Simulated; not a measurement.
In r²SCAN (plane waves, PAW), NaI in the rock salt structure (Fm-3m) relaxes to a = 6.461 Å. Na has 6 nearest neighbours from 3.23 Å (octahedral); I has 6 nearest neighbours from 3.23 Å (octahedral). Its formation energy from the elements is -1.48 eV/atom, with no fitted shifts.

The Kohn–Sham gap is 4.45 eV (direct). The valence maximum lies at Γ and the conduction minimum at Γ. HSE06 on the same cell gives 4.69 eV. Gap from r²SCAN with spin–orbit coupling: 4.12 eV. The electron mass is 0.28 mₑ (isotropic).

An equation-of-state fit gives a bulk modulus of 17.2 GPa. The relaxed-ion elastic constants in GPa are C11 = 35.6, C12 = 8.0, C44 = 8.1. The elastic constants imply a Debye temperature near 169 K. Perturbation theory gives ε∞ = 3.16. Letting the ions move raises it to ε0 = 6.97. Born charges are Na +1.17, I -1.17 e. The phonon dispersion is stable (no imaginary branch). Without the LO–TO term the highest mode at Γ lies at 116 cm^-1. Bader charges are Na +0.87, I -0.87 e.

Measured, for comparison: gap (eV) 5.90 [temperature not stated; as given in arXiv:2211.14644] against 4.45 (4.12 with spin–orbit coupling); HSE06 4.69; a (Å) 6.409 [0 K or low temperature; as given in Klaus Doll, Hermann Stoll, Physical review. B, Condensed matter (1998), arXiv:cond-mat/9801031] against 6.461; B₀ (GPa) 17.9 [0 K or low temperature; 4 K; as given in Klaus Doll, Hermann Stoll, Physical review. B, Condensed matter (1998), arXiv:cond-mat/9801031] against 17.2. The calculation is for a static lattice.

Symmetry was held in the r²SCAN relaxation. The references are the lowest solids computed at this level, not always the standard phases. Spin–orbit coupling is left out wherever it is not named.

Potentials: the later of the program's two PAW sets.
